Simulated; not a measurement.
**Si₂ (singlet): the correlation ladder at distance Si1–Si2 = 2.286 Å, cc-pVDZ**

How much of the correlation energy of Si₂ (singlet) does each wave-function method recover here?

Program: an electronic-structure code, Gaussian basis. Level of theory: cc-pVDZ, core rule «outside noble gas», up to 10 orbitals frozen. These are calculated values, not measurements.

To be run: UHF; CCSD(T) on RHF; CCSD(T) on UHF; BCCD(T) on RHF; CISD; CCSDT(Q) on RHF; CCSDT(Q) on UHF; CCSDTQ on RHF; CASSCF and MRCISD+Q, 2 electrons in 2 orbitals; CASSCF and NEVPT2, 2 electrons in 2 orbitals; CASSCF and MRCISD+Q, 8 electrons in 8 orbitals; CASSCF and NEVPT2, 8 electrons in 8 orbitals.

25 further runs of the same task are left out: 1 for a known fault of the program, 16 that didn't finish, 8 set aside as unsound or not needed.

### 1 The system

The geometry derives from a PBE0/def2-TZVP stationary point (not a proven minimum). One bond is set to the value named and the two fragments are kept rigid.

2 atoms, charge 0, spin multiplicity 1.

Atoms are counted from 1 here; the program's logs count them from 0.

Bond lengths: Si1–Si2 2.286 Å.

In the tables R marks a restricted determinant and U an unrestricted one; 'pair' is the active space of 2 electrons in 2 orbitals; 'valence' is the active space of 8 electrons in 8 orbitals; energies count from the table's Hartree-Fock row.

### 2 UHF

in.yaml reads:

```yaml
crystal:
  periodic: [false, false, false]
  atoms:
    - {symbol: Si, position_ang: [0.000000, 0.000000, 0.000000]}
    - {symbol: Si, position_ang: [0.000000, 0.000000, 2.286080]}
basis:
  gaussian: {orbitals: cc-pVDZ}
magnetization: {spin_polarized: true, initial_magnetization: 0}
hamiltonian: {xc: hf}
output: {orbitals: {seedname: orbitals}}
```

Run with:

```bash
$ dft run in.yaml --threads 1 --pin off --events-out ev --progress --plain --max-ram 2393MiB
```

What it wrote:

```text
Functional definition: HF
  name "HF"
  cite "Fock, Z. Phys. 61, 126 (1930) doi:10.1007/BF01340294"
  parent pbe
  exchange = exact_x
  correlation = 0
370 factors; integrals over basis functions are off by at most 9.7e-4 eV
mean field evaluation 1: about -15718.5182 eV, gradient 4.3e0 eV
mean field evaluation 2: about -15718.6469 eV, gradient 4.1e0 eV
mean field evaluation 4: about -15718.8930 eV, gradient 4.4e-1 eV
mean field evaluation 8: about -15718.8974 eV, gradient 1.8e-3 eV
mean field evaluation 16: about -15719.0004 eV, gradient 7.7e-1 eV
mean field evaluation 32: about -15721.3455 eV, gradient 2.3e-5 eV
mean field evaluation 64: about -15718.7695 eV, gradient 1.3e-1 eV
mean field evaluation 96: about -15721.1869 eV, gradient 8.6e-1 eV
mean field evaluation 128: about -15720.5848 eV, gradient 4.3e0 eV
mean field evaluation 160: about -15721.3087 eV, gradient 5.4e-2 eV
mean field evaluation 192: about -15721.3089 eV, gradient 5.5e-2 eV
mean field evaluation 224: about -15720.2027 eV, gradient 5.9e0 eV
mean field evaluation 256: about -15721.3176 eV, gradient 2.2e-1 eV
mean field evaluation 288: about -15721.3180 eV, gradient 2.6e-6 eV
mean field -15721.34549343 eV, -577.7487905728 hartree, gradient 6.0e-6 eV, S^2 1.651057; 8 other end points of the search recorded, 0 dependent functions left out
reference -15721.34549343 eV, -577.7487905728 hartree; 14, 14 occupied and 22, 22 virtual orbitals, 370 factors
Total energy: -15721.34549343 eV, -577.7487905728 hartree
```

It took 1.3 s on 1 thread of Arm Neoverse V1, shared host.

From the report: ⟨S²⟩ of the determinant 1.651 (pure singlet: 0.00). The determinant is far from a pure spin state, so its energy mixes those of several spin states (harmless only where they are near-degenerate, as at dissociation).

The unrestricted solution breaks the spin symmetry, so the restricted determinant is unstable here.

### 3 CCSD(T) on RHF

in.yaml reads:

```yaml
crystal:
  periodic: [false, false, false]
  atoms:
    - {symbol: Si, position_ang: [0.000000, 0.000000, 0.000000]}
    - {symbol: Si, position_ang: [0.000000, 0.000000, 2.286080]}
basis:
  gaussian: {orbitals: cc-pVDZ}
magnetization: {spin_polarized: false}
correlation: {method: ccsd_t, electrons: outside_noble_gas}
```

Launched as before.

What it wrote (excerpt; [...] marks lines left out):

```text
Functional definition: HF
  name "HF"
  cite "Fock, Z. Phys. 61, 126 (1930) doi:10.1007/BF01340294"
  parent pbe
[...]
370 factors; integrals over basis functions are off by at most 9.7e-4 eV
[...]
mean field -15720.47157572 eV, -577.7166746894 hartree, gradient 5.9e-7 eV, S^2 0.000000; 9 other end points of the search recorded, 0 dependent functions left out; unrestricted orbitals would lower it
determinant -15720.47157572 eV, -577.7166746894 hartree, with singles and doubles -15725.34925569 eV, -577.8959261221 hartree
determinant -15718.89735989 eV, -577.6588233248 hartree, with singles and doubles -15724.79071159 eV, -577.8754000051 hartree
10 core orbitals not correlated: weight in the atoms' cores, before any rotation towards them, 1.000 or more for the frozen orbitals, at most 0.000 for the correlated occupied ones
reference -15720.47157572 eV, -577.7166746894 hartree; 4, 4 occupied and 22, 22 virtual orbitals, 370 factors
second order -3.84942291 eV of doubles, -0.00000000 eV of singles
cycle   1  -4.87776188 eV  change   -8.2e-5 eV  update   3.1e-3
[...]
cycle   9  -4.87903016 eV  change    6.1e-6 eV  update   9.4e-6
perturbative correction -0.24262300 eV, -0.0089162308 hartree
Total energy: -15725.59322888 eV, -577.9048919714 hartree
```

Run time: 0.66 s. Hardware: 1 thread of Arm Neoverse V1, shared host.

From the report: correlation -5.1217 eV; T1 0.019; largest double amplitude 0.18.

### 4 CCSD(T) on UHF

in.yaml, as its differences from that of step 3:

```diff
@@ -7,3 +7,3 @@
   gaussian: {orbitals: cc-pVDZ}
-magnetization: {spin_polarized: false}
+magnetization: {spin_polarized: true, initial_magnetization: 0}
 correlation: {method: ccsd_t, electrons: outside_noble_gas}
```

Launched as before.

What it wrote (excerpt; [...] marks lines left out):

```text
Functional definition: HF
  name "HF"
  cite "Fock, Z. Phys. 61, 126 (1930) doi:10.1007/BF01340294"
  parent pbe
[...]
370 factors; integrals over basis functions are off by at most 9.7e-4 eV
[...]
mean field -15721.34549343 eV, -577.7487905728 hartree, gradient 1.6e-6 eV, S^2 1.651055; 32 other end points of the search recorded, 0 dependent functions left out
determinant -15721.34549343 eV, -577.7487905728 hartree, with singles and doubles -15725.53949804 eV, -577.9029173994 hartree
determinant -15721.31797043 eV, -577.7477791211 hartree, with singles and doubles -15725.75757999 eV, -577.9109317635 hartree
determinant -15721.15436993 eV, -577.7417669136 hartree, with singles and doubles -15725.51701548 eV, -577.9020911805 hartree
determinant -15720.86602578 eV, -577.7311704616 hartree, with singles and doubles -15725.55885495 eV, -577.9036287526 hartree
[...]
determinant -15721.31797043 eV, -577.7477791211 hartree, with singles and doubles -15725.76073379 eV, -577.9110476634 hartree
determinant -15721.15436993 eV, -577.7417669136 hartree, with singles and doubles -15725.53558697 eV, -577.9027736703 hartree
determinant -15720.86602578 eV, -577.7311704616 hartree, with singles and doubles -15725.56135148 eV, -577.9037204985 hartree
10 core orbitals not correlated: weight in the atoms' cores, before any rotation towards them, 1.000 or more for the frozen orbitals, at most 0.000 for the correlated occupied ones
reference -15721.31797043 eV, -577.7477791211 hartree; 4, 4 occupied and 22, 22 virtual orbitals, 370 factors
second order -3.52120003 eV of doubles, -0.00000000 eV of singles
cycle   1  -4.44276379 eV  change   -4.2e-7 eV  update   1.2e-6
perturbative correction -0.23529114 eV, -0.0086467898 hartree
WARN: the results are in doubt because among natural orbitals full CI differs from the method by +0.493 eV
Total energy: -15725.99602535 eV, -577.9196944687 hartree
In doubt: among natural orbitals full CI differs from the method by +0.493 eV
```

It took 9 s on 1 thread of Arm Neoverse V1, shared host.

From the report: ⟨S²⟩ of the determinant 1.014 (pure singlet: 0.00); correlation -4.6781 eV; T1 0.016; largest double amplitude 0.12. The determinant is far from a pure spin state, so its energy mixes those of several spin states (harmless only where they are near-degenerate, as at dissociation). The program marks this result as in doubt; its last lines say why.

### 5 BCCD(T) on RHF

in.yaml reads:

```yaml
crystal:
  periodic: [false, false, false]
  atoms:
    - {symbol: Si, position_ang: [0.000000, 0.000000, 0.000000]}
    - {symbol: Si, position_ang: [0.000000, 0.000000, 2.286080]}
basis:
  gaussian: {orbitals: cc-pVDZ}
magnetization: {spin_polarized: false}
correlation: {method: bccd_t, electrons: outside_noble_gas}
```

The command is unchanged.

What it wrote (excerpt; [...] marks lines left out):

```text
Functional definition: HF
  name "HF"
  cite "Fock, Z. Phys. 61, 126 (1930) doi:10.1007/BF01340294"
  parent pbe
[...]
370 factors; integrals over basis functions are off by at most 9.7e-4 eV
[...]
mean field -15720.47157572 eV, -577.7166746894 hartree, gradient 5.9e-7 eV, S^2 0.000000; 9 other end points of the search recorded, 0 dependent functions left out; unrestricted orbitals would lower it
determinant -15720.47157572 eV, -577.7166746894 hartree, with singles and doubles -15725.34925569 eV, -577.8959261221 hartree
determinant -15718.89735989 eV, -577.6588233248 hartree, with singles and doubles -15724.79071159 eV, -577.8754000051 hartree
10 core orbitals not correlated: weight in the atoms' cores, before any rotation towards them, 1.000 or more for the frozen orbitals, at most 0.000 for the correlated occupied ones
reference -15720.47157572 eV, -577.7166746894 hartree; 4, 4 occupied and 22, 22 virtual orbitals, 370 factors
second order -3.84942291 eV of doubles, -0.00000000 eV of singles
cycle   1  -4.86703413 eV  change    1.1e-2 eV  update   5.0e-3
[...]
cycle  11  -4.86807263 eV  change    3.4e-6 eV  update   3.8e-6
perturbative correction -0.25301911 eV, -0.0092982809 hartree
Total energy: -15725.59266747 eV, -577.9048713399 hartree
```

Run time: 0.73 s. Hardware: 1 thread of Arm Neoverse V1, shared host.

From the report: correlation -5.1211 eV; largest double amplitude 0.18.

### 6 CISD

in.yaml, as its differences from that of step 5:

```diff
@@ -7,3 +7,2 @@
   gaussian: {orbitals: cc-pVDZ}
-magnetization: {spin_polarized: false}
-correlation: {method: bccd_t, electrons: outside_noble_gas}
+correlation: {active_space: {ras: {orbitals: [4, 0, 22], electrons: 8, max_holes: 2, max_particles: 2}, fixed_orbitals: true}}
```

Launched as before.

What it wrote:

```text
Functional definition: HF
  name "HF"
  cite "Fock, Z. Phys. 61, 126 (1930) doi:10.1007/BF01340294"
  parent pbe
  exchange = exact_x
  correlation = 0
370 factors; integrals over basis functions are off by at most 9.7e-4 eV
mean field evaluation 1: about -15718.6333 eV, gradient 6.1e0 eV
mean field evaluation 2: about -15718.6377 eV, gradient 6.1e0 eV
mean field evaluation 4: about -15718.8931 eV, gradient 6.1e-1 eV
mean field evaluation 8: about -15718.8974 eV, gradient 2.2e-4 eV
mean field evaluation 16: about -15720.4754 eV, gradient 5.4e-2 eV
mean field evaluation 32: about -15720.4716 eV, gradient 3.2e-2 eV
mean field -15720.47157572 eV, -577.7166746894 hartree, gradient 5.9e-7 eV, S^2 0.000000; 8 other end points of the search recorded, 0 dependent functions left out
reference -15720.47157572 eV, -577.7166746894 hartree; 14, 14 occupied and 22, 22 virtual orbitals, 370 factors
state -15724.89908058 eV, -577.8793824918 hartree
Total energy: -15724.89908058 eV, -577.8793824918 hartree
```

It took 0.99 s on 1 thread of Arm Neoverse V1, shared host.

From the report: 1,475 determinants.

### 7 CCSDT(Q) on RHF

in.yaml reads:

```yaml
crystal:
  periodic: [false, false, false]
  atoms:
    - {symbol: Si, position_ang: [0.000000, 0.000000, 0.000000]}
    - {symbol: Si, position_ang: [0.000000, 0.000000, 2.286080]}
basis:
  gaussian: {orbitals: cc-pVDZ}
magnetization: {spin_polarized: false}
correlation: {method: ccsdt_q, electrons: outside_noble_gas}
```

The command is unchanged.

What it wrote (excerpt; [...] marks lines left out):

```text
Functional definition: HF
  name "HF"
  cite "Fock, Z. Phys. 61, 126 (1930) doi:10.1007/BF01340294"
  parent pbe
[...]
659 factors; integrals over basis functions are off by at most 1.3e-7 eV
[...]
mean field -15720.47158990 eV, -577.7166752105 hartree, gradient 1.4e-6 eV, S^2 0.000000; 9 other end points of the search recorded, 0 dependent functions left out; unrestricted orbitals would lower it
determinant -15720.47158990 eV, -577.7166752105 hartree, with singles and doubles -15725.34929223 eV, -577.8959274647 hartree
determinant -15718.89737924 eV, -577.6588240359 hartree, with singles and doubles -15724.79073113 eV, -577.8754007231 hartree
10 core orbitals not correlated: weight in the atoms' cores, before any rotation towards them, 1.000 or more for the frozen orbitals, at most 0.000 for the correlated occupied ones
reference -15720.47158990 eV, -577.7166752105 hartree; 4, 4 occupied and 22, 22 virtual orbitals, 659 factors
second order -3.84946922 eV of doubles, -0.00000000 eV of singles
cycle   1  -4.48484029 eV  change   -6.4e-1 eV  update   1.0e-1
[...]
cycle  27  -5.19169238 eV  change    1.3e-7 eV  update   3.3e-7
perturbative correction -0.06109331 eV, -0.0022451376 hartree
Total energy: -15725.72437558 eV, -577.9097115239 hartree
```

It took 2 s on 1 thread of Arm Neoverse V1, shared host.

From the report: correlation -5.2528 eV; T1 0.019; largest double amplitude 0.44.

### 8 CCSDT(Q) on UHF

in.yaml, as its differences from that of step 7:

```diff
@@ -7,3 +7,3 @@
   gaussian: {orbitals: cc-pVDZ}
-magnetization: {spin_polarized: false}
+magnetization: {spin_polarized: true, initial_magnetization: 0}
 correlation: {method: ccsdt_q, electrons: outside_noble_gas}
```

Same command.

What it wrote (excerpt; [...] marks lines left out):

```text
Functional definition: HF
  name "HF"
  cite "Fock, Z. Phys. 61, 126 (1930) doi:10.1007/BF01340294"
  parent pbe
[...]
659 factors; integrals over basis functions are off by at most 1.3e-7 eV
[...]
mean field -15721.34552122 eV, -577.7487915941 hartree, gradient 1.4e-6 eV, S^2 1.651058; 32 other end points of the search recorded, 0 dependent functions left out
determinant -15721.34552122 eV, -577.7487915941 hartree, with singles and doubles -15725.53952953 eV, -577.9029185566 hartree
determinant -15721.31800439 eV, -577.7477803693 hartree, with singles and doubles -15725.75762241 eV, -577.9109333222 hartree
determinant -15721.15440258 eV, -577.7417681135 hartree, with singles and doubles -15725.51704769 eV, -577.9020923642 hartree
determinant -15720.86605918 eV, -577.7311716891 hartree, with singles and doubles -15725.55888671 eV, -577.9036299201 hartree
[...]
determinant -15721.15440258 eV, -577.7417681135 hartree, with singles and doubles -15725.53562010 eV, -577.9027748879 hartree
determinant -15720.86605918 eV, -577.7311716891 hartree, with singles and doubles -15725.56138300 eV, -577.9037216570 hartree
10 core orbitals not correlated: weight in the atoms' cores, before any rotation towards them, 1.000 or more for the frozen orbitals, at most 0.000 for the correlated occupied ones
reference -15721.31800439 eV, -577.7477803693 hartree; 4, 4 occupied and 22, 22 virtual orbitals, 659 factors
second order -3.52121103 eV of doubles, -0.00000000 eV of singles
cycle   1  -4.13865424 eV  change   -6.2e-1 eV  update   9.5e-2
[...]
cycle  23  -4.85308361 eV  change    9.1e-8 eV  update   1.1e-7
perturbative correction -0.08285254 eV, -0.0030447746 hartree
WARN: the results are in doubt because among natural orbitals full CI differs from the method by +0.636 eV
Total energy: -15726.25394054 eV, -577.9291726769 hartree
In doubt: among natural orbitals full CI differs from the method by +0.636 eV
```

It took 17 s on 1 thread of Arm Neoverse V1, shared host.

From the report: ⟨S²⟩ of the determinant 1.014 (pure singlet: 0.00); correlation -4.9359 eV; T1 0.017; largest double amplitude 0.68. The determinant is far from a pure spin state, so its energy mixes those of several spin states (harmless only where they are near-degenerate, as at dissociation). Mind the lines of doubt at the end of the log.

(Continued in part 2 of 2.)
